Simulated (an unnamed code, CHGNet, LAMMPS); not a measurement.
**Ladder of methods for the cohesive energy of hcp Zr**

Reference value: 6.32 eV/atom (measured, finite-temperature (and zero-point) corrections as in the cited sets, sources range from 6.27 to 6.32; as tabulated in Jana et al. (2018), arXiv:1807.00350).

What do COMB comb, Lennard-Jones uff-vdw, CHGNet-r²SCAN, LDA, PBE, PBEsol, r²SCAN, HSE06, PBE0 give, and how far is each from the reference?


| level (code) | value (eV/atom) | cell (Å³/atom) | error (eV/atom) |
|---|---|---|---|
| COMB comb (LAMMPS) | 6.24 | 22.76 | -0.08 |
| Lennard-Jones uff-vdw (LAMMPS) | 0.03 | 19.78 | -6.29 |
| CHGNet-r²SCAN (CHGNet) | 6.30 | 23.38 | -0.02 |
| LDA (unnamed code) | 7.41 | 21.79 | +1.09 |
| PBE (unnamed code) | 6.20 | 23.39 | -0.12 |
| PBEsol (unnamed code) | 6.79 | 22.46 | +0.47 |
| r²SCAN (unnamed code) | 5.68 | 23.50 | -0.64 |
| HSE06 (unnamed code) | 5.71 | 23.47 | -0.61 |
| PBE0 (unnamed code) | 5.70 | 23.54 | -0.62 |

Leaving aside COMB comb, Lennard-Jones uff-vdw, CHGNet-r²SCAN, which can be fitted to such values or carry a doubt: as computed, PBE (-0.12 eV/atom) comes nearest and LDA (+1.09 eV/atom) misses by most. This is no clean ranking of the functionals, since their free atoms are not all in the same electronic state.

Lennard-Jones uff-vdw: this is a force field's van der Waals term alone, without bonds or charges. CHGNet-r²SCAN: free atoms can lie outside what these potentials were trained on. PBEsol, r²SCAN: the free atom used here has four unpaired electrons, whereas the real atom's ground state has two (as in the LDA run), so these values and their errors depend on that state. HSE06, PBE0: the free atom's electronic state is in doubt. Each level is taken at its own relaxed cell. Cutoffs and k meshes differ between the levels. The unnamed code's density-functional and Hartree–Fock values are scalar-relativistic unless marked +SOC, with PAW data made under PBE.

Empirical potentials (COMB comb) are fitted to chosen data, which need not cover the solid at hand: agreement can be built in, and what lay outside the fit can be far off. Machine-learned potentials (CHGNet-r²SCAN) are trained on DFT data, which may include these solids.

Differences are worked out from the printed values.

The unnamed code is a program for electronic structure.
